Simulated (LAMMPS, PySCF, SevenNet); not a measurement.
## Ladder of methods for the lattice constant a of rock-salt MgO

Reference value: 4.189 Å (measured, static lattice: zero-point anharmonic expansion removed; as tabulated in Mejia-Rodriguez and Trickey (2018), arXiv:1807.09216).

```tsv
level (code)	value (Å)
ionic model pedone2006 (rigid ions, LAMMPS)	4.240
SevenNet-0	4.255
SevenNet-l3i5	4.255
PBE (PySCF)	4.257 ± 0.02
PBE0 (PySCF)	4.204 ± 0.02
Hartree–Fock (PySCF)	[?]
MP2 (PySCF)	[?]
CCSD (PySCF)	[?]
CCSD(T) (PySCF)	4.236 ± 0.02
```

Task: Fill in the missing entries.

Result: 
- Hartree–Fock (PySCF), value (Å): 4.182 ± 0.02
- MP2 (PySCF), value (Å): 4.247 ± 0.02
- CCSD (PySCF), value (Å): 4.226 ± 0.02

Errors against the reference: ionic model pedone2006 +1.22 %, SevenNet-0 +1.58 %, SevenNet-l3i5 +1.58 %, PBE +1.62 %, PBE0 +0.36 %, Hartree–Fock -0.17 %, MP2 +1.38 %, CCSD +0.88 %, CCSD(T) +1.12 %.

Leaving aside ionic model pedone2006 (such potentials are often fitted to it): By central values alone (the ± bars of 0.02 Å are not counted and could change the order), once the reference is moved by up to 0.12 % (a margin picked here for doubts on the reference and the settings) and values within 0.10 % count as equal, the nearest can be Hartree–Fock (-0.17 %) or PBE0 (+0.36 %). By the same margin the farthest can be PBE (+1.62 %), SevenNet-l3i5 (+1.58 %) or SevenNet-0 (+1.58 %). Within 2 %: SevenNet-0, SevenNet-l3i5, PBE, PBE0, Hartree–Fock, MP2, CCSD, CCSD(T).

A ± on a computed value is a rough bar: the spread of its extrapolation, a floor set from checks against published values, or a statistical error. MP2, CCSD and CCSD(T) leave the Mg 2s and 2p shells out of the correlation, and the bars do not cover what that shifts.

Empirical potentials (ionic model pedone2006) are fitted to chosen data: where that held the value shown, agreement is built in, and what lay outside the fit can be far off. Machine-learned potentials (SevenNet-0, SevenNet-l3i5) are trained on DFT data: a solid inside that data is no test of them.

Differences are worked out from the printed values.
